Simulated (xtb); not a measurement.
xtb input (GFN2-xTB):

```bash
xtb mol.xyz --gfn 2 --sp --chrg -1 --uhf 0
```
mol.xyz:
```
11

C      0.00665950     1.54479392     0.01509290
C      1.17493834     0.74565165     0.01275948
C      1.19231559    -0.65251117    -0.00079146
C     -0.00587912    -1.36377009    -0.01332427
C     -1.19789656    -0.64209902    -0.01185711
C     -1.16846543     0.75585990     0.00191054
H      2.15387681     1.23679856     0.02212182
H      2.13917154    -1.19434108    -0.00165057
H     -0.01056120    -2.44986618    -0.02393561
H     -2.14938844    -1.17565942    -0.02150474
H     -2.14313261     1.25551703     0.00222853
```

Output:

```
           -------------------------------------------------
          |                Calculation Setup                |
           -------------------------------------------------

           -------------------------------------------------
          |                 G F N 2 - x T B                 |
           -------------------------------------------------

        Reference                      10.1021/acs.jctc.8b01176
      * Hamiltonian:
        H0-scaling (s, p, d)           1.850000    2.230000    2.230000
        zeta-weighting                 0.500000
      * Dispersion:
        s8                             2.700000
        a1                             0.520000
        a2                             5.000000
        s9                             5.000000
      * Repulsion:
        kExp                           1.500000    1.000000
        rExp                           1.000000
      * Coulomb:
        alpha                          2.000000
        third order                    shell-resolved
        anisotropic                    true
        a3                             3.000000
        a5                             4.000000
        cn-shift                       1.200000
        cn-exp                         4.000000
        max-rad                        5.000000

          ...................................................
          :                      SETUP                      :
          :.................................................:
          :  # basis functions                  29          :
          :  # atomic orbitals                  29          :
          :  # shells                           17          :
          :  # electrons                        30          :
          :  max. iterations                   250          :
          :  Hamiltonian                  GFN2-xTB          :
          :  restarted?                      false          :
          :  GBSA solvation                  false          :
          :  PC potential                    false          :
          :  electronic temp.          300.0000000     K    :
          :  accuracy                    1.0000000          :
          :  -> integral cutoff          0.2500000E+02      :
          :  -> integral neglect         0.1000000E-07      :
          :  -> SCF convergence          0.1000000E-05 Eh   :
          :  -> wf. convergence          0.1000000E-03 e    :
          :  Broyden damping             0.4000000          :
          :  net charge                         -1          :
          :  unpaired electrons                  0          :
          ...................................................

 iter      E             dE          RMSdq      gap      omega  full diag
   1    -15.6496232 -0.156496E+02  0.554E+00    3.28       0.0  T
   2    -15.7076141 -0.579909E-01  0.389E+00    1.04       1.0  T
   3    -15.7287786 -0.211645E-01  0.197E+00    2.37       1.0  T
   4    -15.7358766 -0.709801E-02  0.496E-01    2.10       1.0  T
   5    -15.7378182 -0.194167E-02  0.174E-01    2.05       1.0  T
   6    -15.7379182 -0.999627E-04  0.674E-02    2.06       1.0  T
   7    -15.7379229 -0.473856E-05  0.420E-02    2.07       1.0  T
   8    -15.7379261 -0.312010E-05  0.550E-03    2.08       5.5  T
   9    -15.7379262 -0.860621E-07  0.327E-03    2.08       9.2  T
  10    -15.7379262 -0.131131E-07  0.771E-04    2.08      39.1  T
  11    -15.7379262 -0.282069E-08  0.550E-04    2.08      54.8  T

   *** convergence criteria satisfied after 11 iterations ***

         #    Occupation            Energy/Eh            Energy/eV
      -------------------------------------------------------------
         1        2.0000           -0.4166231             -11.3369
       ...           ...                  ...                  ...
         9        2.0000           -0.2525456              -6.8721
        10        2.0000           -0.2438813              -6.6363
        11        2.0000           -0.2389182              -6.5013
        12        2.0000           -0.1877318              -5.1084
        13        2.0000           -0.1745838              -4.7507
        14        2.0000           -0.1510302              -4.1097
        15        2.0000           -0.0749669              -2.0400 (HOMO)
        16                          0.0013951               0.0380 (LUMO)
        17                          0.0151045               0.4110
        18                          0.1369471               3.7265
        19                          0.3071406               8.3577
        20                          0.3320706               9.0361
       ...                                ...                  ...
        29                          0.8117881              22.0899
      -------------------------------------------------------------
                  HL-Gap            0.0763619 Eh            2.0779 eV
             Fermi-level           -0.0367859 Eh           -1.0010 eV

 SCC (total)                   0 d,  0 h,  0 min,  0.010 sec
 SCC setup                      ...        0 min,  0.000 sec (  1.879%)
 Dispersion                     ...        0 min,  0.000 sec (  1.677%)
 classical contributions        ...        0 min,  0.000 sec (  0.412%)
 integral evaluation            ...        0 min,  0.001 sec ( 12.758%)
 iterations                     ...        0 min,  0.005 sec ( 50.150%)
 molecular gradient             ...        0 min,  0.003 sec ( 30.560%)
 printout                       ...        0 min,  0.000 sec (  2.340%)

         :::::::::::::::::::::::::::::::::::::::::::::::::::::
         ::                     SUMMARY                     ::
         :::::::::::::::::::::::::::::::::::::::::::::::::::::
         :: total energy             -15.468794969500 Eh    ::
         :: gradient norm              0.028376159156 Eh/a0 ::
         :: HOMO-LUMO gap              2.077913611291 eV    ::
         ::.................................................::
         :: SCC energy               -15.737921339970 Eh    ::
         :: -> isotropic ES            0.116606203642 Eh    ::
         :: -> anisotropic ES          0.015240752618 Eh    ::
         :: -> anisotropic XC          0.009216211339 Eh    ::
         :: -> dispersion             -0.009058098794 Eh    ::
         :: repulsion energy           0.269126370470 Eh    ::
         :: add. restraining           0.000000000000 Eh    ::
         :: total charge              -1.000000000000 e     ::
         :::::::::::::::::::::::::::::::::::::::::::::::::::::

           -------------------------------------------------
          |                Property Printout                |
           -------------------------------------------------

    * Orbital Energies and Occupations

         #    Occupation            Energy/Eh            Energy/eV
      -------------------------------------------------------------
         1        2.0000           -0.4166231             -11.3369
       ...           ...                  ...                  ...
         3        2.0000           -0.3754400             -10.2162
         4        2.0000           -0.3409990              -9.2791
         5        2.0000           -0.3383021              -9.2057
         6        2.0000           -0.3171943              -8.6313
         7        2.0000           -0.2771004              -7.5403
         8        2.0000           -0.2635538              -7.1717
         9        2.0000           -0.2525456              -6.8721
        10        2.0000           -0.2438813              -6.6363
        11        2.0000           -0.2389182              -6.5013
        12        2.0000           -0.1877318              -5.1084
        13        2.0000           -0.1745838              -4.7507
        14        2.0000           -0.1510302              -4.1097
        15        2.0000           -0.0749669              -2.0400 (HOMO)
        16                          0.0013951               0.0380 (LUMO)
        17                          0.0151045               0.4110
        18                          0.1369471               3.7265
        19                          0.3071406               8.3577
        20                          0.3320706               9.0361
        21                          0.3472972               9.4504
        22                          0.3831263              10.4254
        23                          0.3935636              10.7094
        24                          0.5471754              14.8894
        25                          0.5712770              15.5452
        26                          0.6213262              16.9071
       ...                                ...                  ...
        29                          0.8117881              22.0899
      -------------------------------------------------------------
                  HL-Gap            0.0763619 Eh            2.0779 eV
             Fermi-level           -0.0367859 Eh           -1.0010 eV

     #   Z          covCN         q      C6AA      α(0)
     1   6 C        1.968    -0.331    41.442    10.396
     2   6 C        2.931    -0.045    29.111     8.848
     3   6 C        2.908    -0.062    29.534     8.911
     4   6 C        2.912    -0.068    29.701     8.937
     5   6 C        2.908    -0.062    29.534     8.911
     6   6 C        2.931    -0.045    29.111     8.848
     7   1 H        0.924    -0.082     4.982     3.490
     8   1 H        0.924    -0.075     4.774     3.417
     9   1 H        0.925    -0.072     4.677     3.382
    10   1 H        0.924    -0.075     4.774     3.417
    11   1 H        0.924    -0.082     4.982     3.490

 Mol. C6AA /au·bohr⁶  :       1983.212901
 Mol. C8AA /au·bohr⁸  :      47788.218104
 Mol. α(0) /au        :         72.048289

Wiberg/Mayer (AO) data.
largest (>0.10) Wiberg bond orders for each atom

 ---------------------------------------------------------------------------
     #   Z sym  total        # sym  WBO       # sym  WBO       # sym  WBO
 ---------------------------------------------------------------------------
     1   6 C    2.935 --     6 C    1.367     2 C    1.367     4 C    0.116
     2   6 C    3.959 --     3 C    1.451     1 C    1.367     7 H    0.965
     3   6 C    3.975 --     2 C    1.451     4 C    1.419     8 H    0.964
     4   6 C    3.973 --     5 C    1.419     3 C    1.419     9 H    0.967
                             1 C    0.116
     5   6 C    3.975 --     6 C    1.451     4 C    1.419    10 H    0.964
     6   6 C    3.959 --     5 C    1.451     1 C    1.367    11 H    0.965
     7   1 H    0.993 --     2 C    0.965
     8   1 H    0.994 --     3 C    0.964
     9   1 H    0.995 --     4 C    0.967
    10   1 H    0.994 --     5 C    0.964
    11   1 H    0.993 --     6 C    0.965
 ---------------------------------------------------------------------------

Topologies differ in total number of bonds
Writing topology from bond orders to xtbtopo.mol

molecular dipole:
                 x           y           z       tot (Debye)
 q only:       -0.002      -0.483      -0.005
   full:       -0.006      -1.405      -0.014       3.571
molecular quadrupole (traceless):
                xx          xy          yy          xz          yz          zz
 q only:       -2.833      -0.003      -3.725      -0.044      -0.100       6.558
  q+dip:        2.276      -0.036      -6.010      -0.007      -0.095       3.735
   full:        1.295      -0.038      -7.521      -0.023      -0.134       6.226

           -------------------------------------------------
          | TOTAL ENERGY              -15.468794969500 Eh   |
          | GRADIENT NORM               0.028376159156 Eh/α |
          | HOMO-LUMO GAP               2.077913611291 eV   |
           -------------------------------------------------

------------------------------------------------------------------------
Note: The following floating-point exceptions are signalling: IEEE_UNDERFLOW_FLAG IEEE_DENORMAL
normal termination of xtb
------------------------------------------------------------------------
 total:
 SCF:
```

It need not be the lowest isomer of its formula. Whether it binds its extra electron was not tested at this geometry.
